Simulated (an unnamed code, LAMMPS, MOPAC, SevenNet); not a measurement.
# Ladder of methods for the lattice parameter a of zinc-blende ZnS

Reference value: 5.41 Å (measured, room temperature, no zero-point or thermal correction; as tabulated in Albrecht et al. (1997), arXiv:cond-mat/9706128).

```json
[
 {"level (code)": "ionic model hamad2002 (shell model, LAMMPS)", "value (Å)": "5.414"},
 {"level (code)": "MNDO semi-empirical Hartree-Fock (MOPAC)", "value (Å)": "5.427"},
 {"level (code)": "SevenNet-0", "value (Å)": "5.451"},
 {"level (code)": "LDA (unnamed code)", "value (Å)": "…"},
 {"level (code)": "PBE (unnamed code)", "value (Å)": "…"},
 {"level (code)": "PBE-D3(BJ) (unnamed code)", "value (Å)": "…"},
 {"level (code)": "PBEsol-D3(BJ) (unnamed code)", "value (Å)": "5.307"},
 {"level (code)": "rVV10 (unnamed code)", "value (Å)": "5.453"},
 {"level (code)": "r²SCAN-D4 (unnamed code)", "value (Å)": "5.369"},
 {"level (code)": "HSE06 (unnamed code)", "value (Å)": "5.425"},
 {"level (code)": "LC-ωPBE (unnamed code)", "value (Å)": "5.344"},
 {"level (code)": "Hartree–Fock (unnamed code)", "value (Å)": "…"}
]
```

Task: What belongs in the gaps?

Result: 
- LDA (unnamed code), value (Å): 5.296
- PBE (unnamed code), value (Å): 5.443
- PBE-D3(BJ) (unnamed code), value (Å): 5.375
- Hartree–Fock (unnamed code), value (Å): 5.588

Differences against the reference: ionic model hamad2002 +0.07 %, MNDO semi-empirical Hartree-Fock (MOPAC) +0.31 %, SevenNet-0 +0.76 %, LDA -2.11 %, PBE +0.61 %, PBE-D3(BJ) -0.65 %, PBEsol-D3(BJ) -1.90 %, rVV10 +0.79 %, r²SCAN-D4 -0.76 %, HSE06 +0.28 %, LC-ωPBE -1.22 %, Hartree–Fock +3.29 %.

The reference is not for a static lattice or low temperature, so close values are not ranked against it. Off by more than 1.25 %, or 1.75 % on the side where a correction would as a rule narrow the miss (bounds picked here): Hartree–Fock (+3.29 %), LDA (-2.11 %), PBEsol-D3(BJ) (-1.90 %).

Published values of wave-function and many-body methods: 5.591 Å (published HF value, static lattice; Albrecht et al. (1997), arXiv:cond-mat/9706128).

The measured value isn't corrected to a static lattice, so vibrations enter the comparison. A static lattice is as a rule a little smaller than the measured one.  MNDO semi-empirical Hartree-Fock (MOPAC): the method was fitted mainly to molecules. MNDO semi-empirical Hartree-Fock (MOPAC): the run uses a supercell at the zone centre in place of a k mesh. Hartree–Fock: the cell's volume is about a tenth larger than the measured one. This is the level's own overestimate, as the published HF value is nearly the same. Cutoffs and k meshes differ between the levels. The unnamed code's density-functional and Hartree–Fock values are scalar-relativistic unless marked +SOC, with PAW data made under PBE.

Empirical potentials (ionic model hamad2002) are fitted to chosen data: where that held the value shown, agreement is built in, and what lay outside the fit can be far off. Machine-learned potentials (SevenNet-0) are trained on DFT data: a solid inside that data is no test of them.

Differences are worked out from the printed values.
